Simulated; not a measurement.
We consider rock-salt BaO, described by r²SCAN0 (plane waves, PAW).

Settings: plane-wave cutoff 520 eV, 8×8×8 k mesh, Fermi–Dirac smearing 0.01 eV, scalar-relativistic PAW data made under PBE.

The cell is scaled about its equilibrium volume:

| V (Å³/atom) | P (GPa) | direct gap at Γ (eV) | smallest gap on the k mesh (eV) |
|---|---|---|---|
| 19.979 | 4.56 | 7.034 | 4.031 |
| 20.505 | 2.11 | 6.811 | 4.134 |
| 20.788 | 0.93 | 6.696 | 4.185 |
| 21.031 | -0.02 | 6.599 | 4.227 |
| 21.557 | -1.88 | 6.399 | 4.309 |
| 22.082 | -3.50 | 6.209 | 4.383 |

The fundamental gap (4.23 eV at the equilibrium volume, on the SCF mesh) lies elsewhere than Γ–Γ.

Measured, for comparison: band gap 4.4 eV (temperature not stated, no zero-point or thermal correction; as tabulated in Abedi et al. (2022), arXiv:2211.14644).

Spin–orbit coupling is not included.
